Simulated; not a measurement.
In DFT-PBE with PAW potentials, LaPd₃ in the Cu3Au type structure (Pm-3m) relaxes to a = 4.231 Å. Pd has 12 nearest neighbours from 2.99 Å (cuboctahedral). Against the elements it lies at -0.80 eV/atom, with no fitted shifts.

Electronic character: metallic (no gap).

The bulk modulus is 109 GPa.

Measured, for comparison: ΔH_f (eV/atom) -0.80 [room temperature; 298 K; as given in Amanda Wang, Ryan Kingsbury, Matthew McDermott et al., Scientific Reports (2021), doi:10.1038/s41598-021-94550-5] against -0.80. The calculation is for a static lattice.

The workflow started from an entry of the Crystallography Open Database (COD). Whether it is the stable phase at ambient conditions was not checked. Symmetry was held in the PBE relaxation; whether a distortion lowers the energy is not shown. No spin polarisation was allowed. The references are the lowest solids computed at this level, not always the standard phases. Spin–orbit coupling is left out wherever it is not named.

Potentials: the later of the program's two PAW sets.
